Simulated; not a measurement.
**CHNa (triplet): from Hartree-Fock to the top rungs at scale of all distances = 1.723, cc-pVDZ**

How much of the correlation energy of CHNa (triplet) does each wave-function method recover here?

The runs use an electronic-structure code, Gaussian basis; cc-pVDZ, core rule «outside noble gas», up to 6 orbitals frozen.

The runs, in order: UHF; CCSD(T) on ROHF; CCSD(T) on UHF; BCCD(T) on ROHF; CISD as a restricted active space (open shells left free, so some higher excitations enter); CCSDT(Q) on ROHF; CCSDT(Q) on UHF; CASSCF and MRCISD+Q, 4 electrons in 4 orbitals; CASSCF and NEVPT2, 4 electrons in 4 orbitals; Full CI.

29 further runs of the same task are left out: 16 for a known fault of the program, 10 that didn't finish, 3 set aside as unsound or not needed. Runs told in other sessions of the task aren't counted.

### Step 1. What is computed

The geometry derives from a PBE0/def2-TZVP stationary point (not a proven minimum). All distances are scaled together.

3 atoms, charge 0, spin multiplicity 3.

Atoms are counted from 1 here; the program's logs count them from 0.

No contacts short enough for the rule that draws bonds.

In the tables R marks a restricted open-shell determinant and U an unrestricted one; 'pair' is the active space of 4 electrons in 4 orbitals; energies count from the table's Hartree-Fock row.

### Step 2. UHF

Input file in.yaml:

```yaml
crystal:
  periodic: [false, false, false]
  atoms:
    - {symbol: C, position_ang: [0.000000, 0.000000, 0.624996]}
    - {symbol: Na, position_ang: [0.000000, 0.000000, -3.148753]}
    - {symbol: H, position_ang: [0.000000, 0.000000, 2.523757]}
basis:
  gaussian: {orbitals: cc-pVDZ}
magnetization: {spin_polarized: true, initial_magnetization: 2}
hamiltonian: {xc: hf}
output: {orbitals: {seedname: orbitals}}
```

Launch:

```
$ dft run in.yaml --threads 1 --pin off --events-out ev --progress --plain --max-ram 2393MiB
```

Output:

```text
Functional definition: HF
  name "HF"
  cite "Fock, Z. Phys. 61, 126 (1930) doi:10.1007/BF01340294"
  parent pbe
  exchange = exact_x
  correlation = 0
345 factors; integrals over basis functions are off by at most 9.0e-4 eV
mean field evaluation 1: about -5442.0131 eV, gradient 8.4e0 eV
mean field evaluation 2: about -5442.0138 eV, gradient 8.4e0 eV
mean field evaluation 4: about -5442.7859 eV, gradient 1.3e0 eV
mean field evaluation 8: about -5442.8176 eV, gradient 3.7e-1 eV
mean field evaluation 16: about -5443.3529 eV, gradient 1.5e-2 eV
mean field evaluation 32: about -5443.5090 eV, gradient 3.6e-2 eV
mean field evaluation 64: about -5443.3061 eV, gradient 1.1e0 eV
mean field evaluation 96: about -5434.6976 eV, gradient 5.2e0 eV
mean field evaluation 128: about -5442.8160 eV, gradient 3.6e-1 eV
mean field evaluation 160: about -5442.8685 eV, gradient 7.4e-1 eV
mean field evaluation 192: about -5440.6817 eV, gradient 2.0e0 eV
mean field evaluation 224: about -5443.2029 eV, gradient 6.1e0 eV
mean field -5443.53056759 eV, -200.0460586013 hartree, gradient 2.7e-6 eV, S^2 2.987728; 12 other end points of the search recorded, 0 dependent functions left out
reference -5443.53056759 eV, -200.0460586013 hartree; 10, 8 occupied and 27, 29 virtual orbitals, 345 factors
Total energy: -5443.53056759 eV, -200.0460586013 hartree
```

Wall time 0.84 s (1 thread of Arm Neoverse V2, shared host).

From the report: ⟨S²⟩ of the determinant 2.988 (pure triplet: 2.00). The determinant of HF (⟨S²⟩ 2.99) is far from a pure spin state, so its energy mixes those of several spin states; that is harmless only where they are near-degenerate.

### Step 3. CCSD(T) on ROHF

Changes to in.yaml since step 2:

```diff
@@ -8,4 +8,3 @@
   gaussian: {orbitals: cc-pVDZ}
-magnetization: {spin_polarized: true, initial_magnetization: 2}
-hamiltonian: {xc: hf}
-output: {orbitals: {seedname: orbitals}}
+magnetization: {spin_polarized: false, initial_magnetization: 2}
+correlation: {method: ccsd_t, electrons: outside_noble_gas}
```

Launched as before.

Output, shortened:

```text
Functional definition: HF
  name "HF"
  cite "Fock, Z. Phys. 61, 126 (1930) doi:10.1007/BF01340294"
  parent pbe
[...]
345 factors; integrals over basis functions are off by at most 9.0e-4 eV
[...]
mean field -5442.59492501 eV, -200.0116743707 hartree, gradient 3.1e-6 eV, S^2 2.000000; 12 other end points of the search recorded, 0 dependent functions left out
[...]
determinant -5442.59492501 eV, -200.0116743707 hartree, with singles and doubles -5446.34737156 eV, -200.1495742380 hartree
determinant -5442.57210841 eV, -200.0108358761 hartree, with singles and doubles -5446.34024569 eV, -200.1493123669 hartree
determinant -5440.78961670 eV, -199.9453305142 hartree, with singles and doubles -5443.69920552 eV, -200.0522559308 hartree
determinant -5440.67858930 eV, -199.9412503324 hartree, with singles and doubles -5444.43539969 eV, -200.0793105679 hartree
[...]
determinant -5442.57210841 eV, -200.0108358761 hartree, with singles and doubles -5446.35344451 eV, -200.1497974146 hartree
[...]
determinant -5442.41299808 eV, -200.0049886794 hartree, with singles and doubles -5446.33958599 eV, -200.1492881235 hartree
determinant -5442.41299808 eV, -200.0049886794 hartree, with singles and doubles -5446.33918687 eV, -200.1492734563 hartree
unrestricted determinant -5443.53056759 eV, -200.0460586013 hartree, S^2 2.9877
6 core orbitals not correlated: weight in the atoms' cores, before any rotation towards them, 1.000 or more for the frozen orbitals, at most 0.000 for the correlated occupied ones
reference -5442.57210841 eV, -200.0108358761 hartree; 4, 2 occupied and 27, 29 virtual orbitals, 345 factors
second order -2.78676113 eV of doubles, -0.11439827 eV of singles
cycle   1  -3.78133501 eV  change    1.1e-6 eV  update   6.6e-6
perturbative correction -0.16594691 eV, -0.0060984363 hartree
Total energy: -5446.51939032 eV, -200.1558958108 hartree
```

It took 3.2 s on 1 thread of Arm Neoverse V2, shared host.

From the report: correlation -3.9473 eV; T1 0.069; largest double amplitude 0.10.

### Step 4. CCSD(T) on UHF

Changes to in.yaml since step 3:

```diff
@@ -8,3 +8,3 @@
   gaussian: {orbitals: cc-pVDZ}
-magnetization: {spin_polarized: false, initial_magnetization: 2}
+magnetization: {spin_polarized: true, initial_magnetization: 2}
 correlation: {method: ccsd_t, electrons: outside_noble_gas}
```

Same command.

Output, shortened:

```text
Functional definition: HF
  name "HF"
  cite "Fock, Z. Phys. 61, 126 (1930) doi:10.1007/BF01340294"
  parent pbe
[...]
345 factors; integrals over basis functions are off by at most 9.0e-4 eV
[...]
mean field -5443.53056759 eV, -200.0460586013 hartree, gradient 2.7e-6 eV, S^2 2.987728; 35 other end points of the search recorded, 0 dependent functions left out
determinant -5443.53056759 eV, -200.0460586013 hartree, with singles and doubles -5446.06459673 eV, -200.1391824545 hartree
determinant -5443.50920389 eV, -200.0452734998 hartree, with singles and doubles -5446.27290343 eV, -200.1468375846 hartree
determinant -5443.35288586 eV, -200.0395289183 hartree, with singles and doubles -5446.14566457 eV, -200.1421616430 hartree
determinant -5443.12229623 eV, -200.0310549058 hartree, with singles and doubles -5446.20576709 eV, -200.1443703698 hartree
[...]
determinant -5443.35288586 eV, -200.0395289183 hartree, with singles and doubles -5446.30039756 eV, -200.1478479754 hartree
determinant -5443.12229623 eV, -200.0310549058 hartree, with singles and doubles -5446.27116760 eV, -200.1467737942 hartree
determinant -5442.81888130 eV, -200.0199046125 hartree, with singles and doubles -5446.35715438 eV, -200.1499337501 hartree
determinant -5442.69859320 eV, -200.0154841065 hartree, with singles and doubles -5446.34146704 eV, -200.1493572508 hartree
6 core orbitals not correlated: weight in the atoms' cores, before any rotation towards them, 1.000 or more for the frozen orbitals, at most 0.000 for the correlated occupied ones
reference -5442.81888130 eV, -200.0199046125 hartree; 4, 2 occupied and 27, 29 virtual orbitals, 345 factors
second order -2.70476423 eV of doubles, -0.00000000 eV of singles
cycle   1  -3.53827544 eV  change   -2.4e-6 eV  update   5.1e-6
perturbative correction -0.15732444 eV, -0.0057815663 hartree
Total energy: -5446.51448118 eV, -200.1557154031 hartree
```

Run time: 6 s. Hardware: 1 thread of Arm Neoverse V2, shared host.

From the report: ⟨S²⟩ of the determinant 2.139 (pure triplet: 2.00); correlation -3.6956 eV; T1 0.060; largest double amplitude 0.10.

### Step 5. BCCD(T) on ROHF

Changes to in.yaml since step 4:

```diff
@@ -8,3 +8,3 @@
   gaussian: {orbitals: cc-pVDZ}
-magnetization: {spin_polarized: true, initial_magnetization: 2}
-correlation: {method: ccsd_t, electrons: outside_noble_gas}
+magnetization: {spin_polarized: false, initial_magnetization: 2}
+correlation: {method: bccd_t, electrons: outside_noble_gas}
```

Launched as before.

Output, shortened:

```text
Functional definition: HF
  name "HF"
  cite "Fock, Z. Phys. 61, 126 (1930) doi:10.1007/BF01340294"
  parent pbe
[...]
345 factors; integrals over basis functions are off by at most 9.0e-4 eV
[...]
mean field -5442.59492501 eV, -200.0116743707 hartree, gradient 3.1e-6 eV, S^2 2.000000; 12 other end points of the search recorded, 0 dependent functions left out
[...]
determinant -5442.59492501 eV, -200.0116743707 hartree, with singles and doubles -5446.34737156 eV, -200.1495742380 hartree
determinant -5442.57210841 eV, -200.0108358761 hartree, with singles and doubles -5446.34024569 eV, -200.1493123669 hartree
determinant -5440.78961670 eV, -199.9453305142 hartree, with singles and doubles -5443.69920552 eV, -200.0522559308 hartree
determinant -5440.67858930 eV, -199.9412503324 hartree, with singles and doubles -5444.43539969 eV, -200.0793105679 hartree
[...]
determinant -5442.57210841 eV, -200.0108358761 hartree, with singles and doubles -5446.35344451 eV, -200.1497974146 hartree
[...]
determinant -5442.41299808 eV, -200.0049886794 hartree, with singles and doubles -5446.33958599 eV, -200.1492881235 hartree
determinant -5442.41299808 eV, -200.0049886794 hartree, with singles and doubles -5446.33918687 eV, -200.1492734563 hartree
unrestricted determinant -5443.53056759 eV, -200.0460586013 hartree, S^2 2.9877
6 core orbitals not correlated: weight in the atoms' cores, before any rotation towards them, 1.000 or more for the frozen orbitals, at most 0.000 for the correlated occupied ones
reference -5442.57210841 eV, -200.0108358761 hartree; 4, 2 occupied and 27, 29 virtual orbitals, 345 factors
second order -2.78676113 eV of doubles, -0.11439827 eV of singles
cycle   1  -3.77616395 eV  change    5.2e-3 eV  update   3.5e-2
[...]
cycle  22  -3.77270555 eV  change    4.0e-6 eV  update   5.5e-6
perturbative correction -0.16507853 eV, -0.0060665241 hartree
Total energy: -5446.50989249 eV, -200.1555467721 hartree
```

Run time: 3.7 s. Hardware: 1 thread of Arm Neoverse V2, shared host.

From the report: correlation -3.9378 eV; largest double amplitude 0.10.

### Step 6. CISD as a restricted active space (open shells left free, so some higher excitations enter)

Changes to in.yaml since step 5:

```diff
@@ -9,2 +9,2 @@
 magnetization: {spin_polarized: false, initial_magnetization: 2}
-correlation: {method: bccd_t, electrons: outside_noble_gas}
+correlation: {active_space: {ras: {orbitals: [2, 2, 27], electrons: 6, max_holes: 2, max_particles: 2}, fixed_orbitals: true}}
```

Same command.

Output:

```text
Functional definition: HF
  name "HF"
  cite "Fock, Z. Phys. 61, 126 (1930) doi:10.1007/BF01340294"
  parent pbe
  exchange = exact_x
  correlation = 0
345 factors; integrals over basis functions are off by at most 9.0e-4 eV
mean field evaluation 1: about -5441.9612 eV, gradient 9.3e0 eV
mean field evaluation 2: about -5441.9621 eV, gradient 9.3e0 eV
mean field evaluation 4: about -5441.9218 eV, gradient 9.4e0 eV
mean field evaluation 8: about -5442.5821 eV, gradient 1.3e0 eV
mean field evaluation 16: about -5441.9612 eV, gradient 9.3e0 eV
mean field evaluation 32: about -5442.5949 eV, gradient 2.3e-3 eV
mean field evaluation 64: about -5442.5949 eV, gradient 6.4e-7 eV
mean field evaluation 96: about -5439.3680 eV, gradient 1.5e1 eV
mean field -5442.59492501 eV, -200.0116743707 hartree, gradient 3.1e-6 eV, S^2 2.000000; 8 other end points of the search recorded, 0 dependent functions left out
reference -5442.59492501 eV, -200.0116743707 hartree; 10, 8 occupied and 27, 29 virtual orbitals, 345 factors
state -5446.18462945 eV, -200.1435935759 hartree
Total energy: -5446.18462945 eV, -200.1435935759 hartree
```

It took 1.1 s on 1 thread of Arm Neoverse V2, shared host.

From the report: 8,248 determinants.

### Step 7. CCSDT(Q) on ROHF

Changes to in.yaml since step 6:

```diff
@@ -9,2 +9,2 @@
 magnetization: {spin_polarized: false, initial_magnetization: 2}
-correlation: {active_space: {ras: {orbitals: [2, 2, 27], electrons: 6, max_holes: 2, max_particles: 2}, fixed_orbitals: true}}
+correlation: {method: ccsdt_q, electrons: outside_noble_gas}
```

Launched as before.

Output, shortened:

```text
Functional definition: HF
  name "HF"
  cite "Fock, Z. Phys. 61, 126 (1930) doi:10.1007/BF01340294"
  parent pbe
[...]
653 factors; integrals over basis functions are off by at most 1.8e-7 eV
[...]
mean field -5442.59494942 eV, -200.0116752679 hartree, gradient 3.1e-6 eV, S^2 2.000000; 8 other end points of the search recorded, 0 dependent functions left out
[...]
determinant -5442.59494942 eV, -200.0116752679 hartree, with singles and doubles -5446.34741643 eV, -200.1495758870 hartree
determinant -5442.57215548 eV, -200.0108376061 hartree, with singles and doubles -5446.33438616 eV, -200.1490970333 hartree
determinant -5440.67869211 eV, -199.9412541107 hartree, with singles and doubles -5444.43526358 eV, -200.0793055658 hartree
determinant -5440.30255964 eV, -199.9274314971 hartree, with singles and doubles -5443.24946990 eV, -200.0357284519 hartree
[...]
determinant -5442.57215548 eV, -200.0108376061 hartree, with singles and doubles -5446.35348381 eV, -200.1497988591 hartree
[...]
determinant -5442.41302008 eV, -200.0049894878 hartree, with singles and doubles -5446.33837910 eV, -200.1492437712 hartree
determinant -5442.41302008 eV, -200.0049894878 hartree, with singles and doubles -5446.33921763 eV, -200.1492745866 hartree
unrestricted determinant -5443.53061399 eV, -200.0460603067 hartree, S^2 2.9877
6 core orbitals not correlated: weight in the atoms' cores, before any rotation towards them, 1.000 or more for the frozen orbitals, at most 0.000 for the correlated occupied ones
reference -5442.57215548 eV, -200.0108376061 hartree; 4, 2 occupied and 27, 29 virtual orbitals, 653 factors
second order -2.78677906 eV of doubles, -0.11439441 eV of singles
cycle   1  -3.38393756 eV  change   -4.8e-1 eV  update   1.1e-1
[...]
cycle  41  -3.98482117 eV  change   -2.1e-7 eV  update   3.6e-7
perturbative correction -0.01107282 eV, -0.0004069186 hartree
Total energy: -5446.56804948 eV, -200.1576840018 hartree
```

Wall time 9 s (1 thread of Arm Neoverse V2, shared host).

From the report: correlation -3.9959 eV; T1 0.072; largest double amplitude 0.11.

(Continued in part 2 of 2.)
